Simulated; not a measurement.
# PH₂+ (singlet): correlated methods under varied settings at angle H2–P1–H3 = 89.1°

What do other methods and options give for PH₂+ (singlet) at this geometry, and how long do they take?

Computed with an electronic-structure code, Gaussian basis. Level: the settings change from run to run.

9 further runs of the same task are left out: 7 that didn't finish, 2 set aside as unsound or not needed.

### 1 The system

The geometry derives from a PBE0/def2-TZVP stationary point (not a proven minimum). One angle is set to the value named; bond lengths are kept.

3 atoms, charge 1, spin multiplicity 1.

Atoms are counted from 1 here; the program's logs count them from 0.

Bond lengths: P1–H2 1.429 Å, P1–H3 1.429 Å. Angles: H2–P1–H3 89.1°.

### 2 CISD/cc-pVDZ

File in.yaml:

```yaml
crystal:
  periodic: [false, false, false]
  atoms:
    - {symbol: P, position_ang: [0.000000, -0.062237, 0.000000]}
    - {symbol: H, position_ang: [0.000000, 0.956257, -1.002620]}
    - {symbol: H, position_ang: [0.000000, 0.956257, 1.002620]}
basis:
  gaussian: {orbitals: cc-pVDZ}
total_charge: 1
correlation: {active_space: {ras: {orbitals: [3, 0, 20], electrons: 6, max_holes: 2, max_particles: 2}, fixed_orbitals: true}}
scf: {lower_state_search: off}
output: {forces: true}
```

Run with:

```bash
$ dft run in.yaml --threads 1 --pin off --events-out ev --progress --plain --max-ram 2393MiB
```

Log:

```text
Functional definition: HF
  name "HF"
  cite "Fock, Z. Phys. 61, 126 (1930) doi:10.1007/BF01340294"
  parent pbe
  exchange = exact_x
  correlation = 0
these checks for a lower state are left out or cut short: starts, cluster_reference, orbital_swaps, neighbouring_geometries, increment
282 factors; integrals over basis functions are off by at most 9.1e-4 eV
mean field evaluation 1: about -9293.2597 eV, gradient 6.7e0 eV
mean field evaluation 2: about -9293.2607 eV, gradient 6.7e0 eV
mean field evaluation 4: about -9293.4727 eV, gradient 2.7e-1 eV
mean field evaluation 8: about -9293.4731 eV, gradient 3.9e-5 eV
mean field -9293.47313499 eV, -341.5288383684 hartree, gradient 9.2e-7 eV, S^2 0.000000; 0 other end points of the search recorded, 0 dependent functions left out
reference -9293.47313499 eV, -341.5288383684 hartree; 8, 8 occupied and 20, 20 virtual orbitals, 282 factors
state -9296.77986482 eV, -341.6503584486 hartree
the calculation of the forces begins
Total energy: -9296.77986482 eV, -341.6503584486 hartree
Atom 0 at     0.000000    -0.062237     0.000000 Å, force     0.000000     0.181363    -0.000000 eV/Å
Atom 1 at     0.000000     0.956257    -1.002620 Å, force    -0.000000    -0.090681    -0.232613 eV/Å
Atom 2 at     0.000000     0.956257     1.002620 Å, force    -0.000000    -0.090681     0.232613 eV/Å
Dipole moment:    -0.000000     0.187594     0.000000 e Å
Checks for a lower state left out: starts, cluster_reference, orbital_swaps, neighbouring_geometries, increment
```

Wall time 1.3 s (1 thread of Intel Xeon at 2.50GHz, shared host).

From the report: 1,417 determinants.

### 3 CCSD(T) on RHF/cc-pVDZ

File in.yaml:

```yaml
crystal:
  periodic: [false, false, false]
  atoms:
    - {symbol: P, position_ang: [0.000000, -0.062237, 0.000000]}
    - {symbol: H, position_ang: [0.000000, 0.956257, -1.002620]}
    - {symbol: H, position_ang: [0.000000, 0.956257, 1.002620]}
basis:
  gaussian: {orbitals: cc-pVDZ, fitting: {mean_field: def2-universal-jkfit}}
total_charge: 1
magnetization: {spin_polarized: false}
hamiltonian: {pseudopotentials: {relativity: none}}
correlation: {method: ccsd_t, electrons: outside_noble_gas}
output: {forces: true}
```

The command is unchanged.

Log, cut to the lines that bear on the results:

```text
Functional definition: HF
  name "HF"
  cite "Fock, Z. Phys. 61, 126 (1930) doi:10.1007/BF01340294"
  parent pbe
[...]
164 factors; integrals over basis functions are off by at most 4.3e-1 eV
[...]
mean field -9293.47371664 eV, -341.5288597438 hartree, gradient 2.2e-6 eV, S^2 0.000000; 0 other end points of the search recorded, 0 dependent functions left out; unrestricted orbitals would lower it
5 core orbitals not correlated: weight in the atoms' cores, before any rotation towards them, 1.000 or more for the frozen orbitals, at most 0.000 for the correlated occupied ones
reference -9293.47371664 eV, -341.5288597438 hartree; 3, 3 occupied and 20, 20 virtual orbitals, 164 factors
second order -2.63966359 eV of doubles, -0.00000000 eV of singles
cycle   1  -3.18803779 eV  change   -5.5e-1 eV  update   6.0e-2
[...]
cycle  10  -3.44485244 eV  change   -2.1e-6 eV  update   1.1e-6
perturbative correction -0.06731631 eV, -0.0024738289 hartree
[...]
Total energy: -9296.98588540 eV, -341.6579295650 hartree
Atom 0 at     0.000000    -0.062237     0.000000 Å, force     0.000000     0.047674    -0.000000 eV/Å
Atom 1 at     0.000000     0.956257    -1.002620 Å, force    -0.000000    -0.023837    -0.286369 eV/Å
Atom 2 at     0.000000     0.956257     1.002620 Å, force    -0.000000    -0.023837     0.286369 eV/Å
Dipole moment:    -0.000000     0.183323    -0.000000 e Å
```

It took 0.49 s on 1 thread of Intel Xeon at 2.50GHz, shared host.

From the report: correlation -3.5122 eV; T1 0.012; largest double amplitude 0.10.

### 4 CCSD(T) on UHF/6-31G*

File in.yaml:

```yaml
crystal:
  periodic: [false, false, false]
  atoms:
    - {symbol: P, position_ang: [0.000000, -0.062237, 0.000000]}
    - {symbol: H, position_ang: [0.000000, 0.956257, -1.002620]}
    - {symbol: H, position_ang: [0.000000, 0.956257, 1.002620]}
basis:
  gaussian: {orbitals: "6-31G*", point_charges: [{charge: 1.00, position_ang: [3.528, -0.730, -0.087]}]}
total_charge: 1
magnetization: {spin_polarized: true, initial_magnetization: 0}
correlation: {method: ccsd_t, electrons: valence}
output: {forces: true}
```

Launched as before.

Log, cut to the lines that bear on the results:

```text
Functional definition: HF
  name "HF"
  cite "Fock, Z. Phys. 61, 126 (1930) doi:10.1007/BF01340294"
  parent pbe
[...]
229 factors; integrals over basis functions are off by at most 7.1e-4 eV
[...]
mean field -9288.95692052 eV, -341.3628705479 hartree, gradient 5.7e-6 eV, S^2 0.413398; 3 other end points of the search recorded, 0 dependent functions left out
determinant -9288.95692052 eV, -341.3628705479 hartree, with singles and doubles -9291.76309271 eV, -341.4659954740 hartree
determinant -9287.49823826 eV, -341.3092649635 hartree, with singles and doubles -9290.27796319 eV, -341.4114179706 hartree
determinant -9288.83563665 eV, -341.3584134480 hartree, with singles and doubles -9291.79311116 eV, -341.4670986317 hartree
determinant -9288.95692052 eV, -341.3628705479 hartree, with singles and doubles -9291.78349246 eV, -341.4667451509 hartree
determinant -9288.83563665 eV, -341.3584134480 hartree, with singles and doubles -9291.79345402 eV, -341.4671112315 hartree
5 core orbitals not correlated: weight in the atoms' cores, before any rotation towards them, 1.000 or more for the frozen orbitals, at most 0.000 for the correlated occupied ones
reference -9288.83563665 eV, -341.3584134480 hartree; 3, 3 occupied and 15, 15 virtual orbitals, 229 factors
second order -2.21125279 eV of doubles, -0.00000000 eV of singles
cycle   1  -2.95781580 eV  change    1.6e-6 eV  update   5.4e-7
perturbative correction -0.05733493 eV, -0.0021070198 hartree
[...]
Total energy: -9291.85078738 eV, -341.4692181936 hartree
Atom 0 at     0.000000    -0.062237     0.000000 Å, force    -0.580241     0.706427     0.026403 eV/Å
Atom 1 at     0.000000     0.956257    -1.002620 Å, force    -0.221713    -0.186187    -0.184279 eV/Å
Atom 2 at     0.000000     0.956257     1.002620 Å, force    -0.230157    -0.194437     0.185727 eV/Å
Dipole moment:    -0.130723     0.228745     0.003990 e Å
```

Run time: 1.8 s. Hardware: 1 thread of Intel Xeon at 2.50GHz, shared host.

From the report: ⟨S²⟩ of the determinant 0.000 (pure singlet: 0.00); correlation -3.0152 eV; T1 0.013; largest double amplitude 0.10.

### 5 HF/cc-pVTZ

File in.yaml:

```yaml
crystal:
  periodic: [false, false, false]
  atoms:
    - {symbol: P, position_ang: [0.000000, -0.062237, 0.000000]}
    - {symbol: H, position_ang: [0.000000, 0.956257, -1.002620]}
    - {symbol: H, position_ang: [0.000000, 0.956257, 1.002620]}
basis:
  gaussian: {orbitals: cc-pVTZ, point_charges: [{charge: 0.50, position_ang: [4.630, 0.540, -0.722]}]}
total_charge: 1
magnetization: {spin_polarized: false}
hamiltonian: {xc: hf}
accuracy: high
scf: {lower_state_search: off}
output: {orbitals: {seedname: orbitals}}
```

The command is unchanged.

Log:

```text
Functional definition: HF
  name "HF"
  cite "Fock, Z. Phys. 61, 126 (1930) doi:10.1007/BF01340294"
  parent pbe
  exchange = exact_x
  correlation = 0
these checks for a lower state are left out or cut short: stability, starts, cluster_reference, orbital_swaps, neighbouring_geometries, increment
956 factors; integrals over basis functions are off by at most 3.7e-9 eV
mean field evaluation 1: about -9292.0309 eV, gradient 8.1e0 eV
mean field evaluation 2: about -9292.0315 eV, gradient 8.1e0 eV
mean field evaluation 4: about -9292.3123 eV, gradient 4.6e-1 eV
mean field evaluation 8: about -9292.3139 eV, gradient 3.0e-4 eV
mean field -9292.31392515 eV, -341.4862381928 hartree, gradient 3.6e-8 eV, S^2 0.000000; 0 other end points of the search recorded, 0 dependent functions left out
reference -9292.31392515 eV, -341.4862381928 hartree; 8, 8 occupied and 54, 54 virtual orbitals, 956 factors
Total energy: -9292.31392515 eV, -341.4862381928 hartree
Checks for a lower state left out: stability, starts, cluster_reference, orbital_swaps, neighbouring_geometries, increment
```

Run time: 1.2 s. Hardware: 1 thread of Intel Xeon at 2.50GHz, shared host.

### 6 CCSDT(Q)/B on UHF/6-31G

File in.yaml:

```yaml
crystal:
  periodic: [false, false, false]
  atoms:
    - {symbol: P, position_ang: [0.000000, -0.062237, 0.000000]}
    - {symbol: H, position_ang: [0.000000, 0.956257, -1.002620]}
    - {symbol: H, position_ang: [0.000000, 0.956257, 1.002620]}
basis:
  gaussian: {orbitals: 6-31G}
total_charge: 1
magnetization: {spin_polarized: true, initial_magnetization: 0}
correlation: {method: ccsdt_q_b, electrons: valence}
```

Launched as before.

Log, cut to the lines that bear on the results:

```text
Functional definition: HF
  name "HF"
  cite "Fock, Z. Phys. 61, 126 (1930) doi:10.1007/BF01340294"
  parent pbe
[...]
333 factors; integrals over basis functions are off by at most 4.0e-8 eV
[...]
mean field -9291.69415775 eV, -341.4634621606 hartree, gradient 2.4e-6 eV, S^2 0.333422; 6 other end points of the search recorded, 0 dependent functions left out
determinant -9291.69415775 eV, -341.4634621606 hartree, with singles and doubles -9293.43943511 eV, -341.5275999209 hartree
determinant -9290.24665478 eV, -341.4102674078 hartree, with singles and doubles -9292.27542126 eV, -341.4848232007 hartree
determinant -9291.62244055 eV, -341.4608266022 hartree, with singles and doubles -9293.46162666 eV, -341.5284154453 hartree
determinant -9291.69415775 eV, -341.4634621606 hartree, with singles and doubles -9293.45945177 eV, -341.5283355196 hartree
determinant -9291.62244055 eV, -341.4608266022 hartree, with singles and doubles -9293.46182517 eV, -341.5284227405 hartree
5 core orbitals not correlated: weight in the atoms' cores, before any rotation towards them, 1.000 or more for the frozen orbitals, at most 0.000 for the correlated occupied ones
reference -9291.62244055 eV, -341.4608266022 hartree; 3, 3 occupied and 9, 9 virtual orbitals, 333 factors
second order -1.27276651 eV of doubles, -0.00000000 eV of singles
cycle   1  -1.62360363 eV  change   -3.5e-1 eV  update   5.6e-2
[...]
cycle  12  -1.85603278 eV  change    3.5e-7 eV  update   2.3e-7
perturbative correction -0.00138873 eV, -0.0000510349 hartree
Total energy: -9293.47986205 eV, -341.5290855835 hartree
```

It took 4.1 s on 1 thread of Intel Xeon at 2.50GHz, shared host.

From the report: ⟨S²⟩ of the determinant 0.000 (pure singlet: 0.00); correlation -1.8574 eV; T1 0.010; largest double amplitude 0.11.

### 7 CISD/def2-SVPD

File in.yaml:

```yaml
crystal:
  periodic: [false, false, false]
  atoms:
    - {symbol: P, position_ang: [0.000000, -0.062237, 0.000000]}
    - {symbol: H, position_ang: [0.000000, 0.956257, -1.002620]}
    - {symbol: H, position_ang: [0.000000, 0.956257, 1.002620]}
basis:
  gaussian: {orbitals: def2-SVPD}
total_charge: 1
correlation: {active_space: {ras: {orbitals: [8, 0, 32], electrons: 16, max_holes: 2, max_particles: 2}, fixed_orbitals: true}}
output: {forces: true}
```

Launched as before.

Log, cut to the lines that bear on the results:

```text
Functional definition: HF
  name "HF"
  cite "Fock, Z. Phys. 61, 126 (1930) doi:10.1007/BF01340294"
  parent pbe
[...]
377 factors; integrals over basis functions are off by at most 7.1e-4 eV
[...]
mean field -9290.60613021 eV, -341.4234778861 hartree, gradient 1.3e-6 eV, S^2 0.000000; 0 other end points of the search recorded, 0 dependent functions left out
reference -9290.60613021 eV, -341.4234778861 hartree; 8, 8 occupied and 32, 32 virtual orbitals, 377 factors
state -9294.26279990 eV, -341.5578580188 hartree
[...]
Total energy: -9294.26279990 eV, -341.5578580188 hartree
Atom 0 at     0.000000    -0.062237     0.000000 Å, force    -0.000000     0.421257    -0.000000 eV/Å
Atom 1 at     0.000000     0.956257    -1.002620 Å, force     0.000000    -0.210629    -0.118426 eV/Å
Atom 2 at     0.000000     0.956257     1.002620 Å, force     0.000000    -0.210629     0.118426 eV/Å
Dipole moment:    -0.000000     0.163742    -0.000000 e Å
```

It took 5.5 s on 1 thread of Intel Xeon at 2.50GHz, shared host.

From the report: 25,361 determinants.

### 8 All runs side by side


```
                                        level         correlated  functions  energy (eV)  from FCI (meV)    time
                                 CISD/cc-pVDZ  outside noble gas         28   -9296.7799           227.1   1.3 s
                       CCSD(T) on RHF/cc-pVDZ  outside noble gas         28   -9296.9859                  0.49 s
CCSD(T) on UHF/6-31G* (beside a point charge)            valence         23   -9291.8508                   1.8 s
           HF/cc-pVTZ (beside a point charge)                            62   -9292.3139                   1.2 s
                      CCSDT(Q)/B on UHF/6-31G            valence         17   -9293.4799                   4.1 s
                               CISD/def2-SVPD                all         40   -9294.2628                   5.5 s
```

### 9 Results

```
quantity                           value
    runs                               6
quickest  CCSD(T) on RHF/cc-pVDZ, 0.49 s
 slowest           CISD/def2-SVPD, 5.5 s
```

What this shows: Total energies in different bases, with other cores or another treatment of relativity can't be set against each other. CISD/def2-SVPD took 11 times as long as CCSD(T) on RHF/cc-pVDZ; the jobs differ in more than the method.
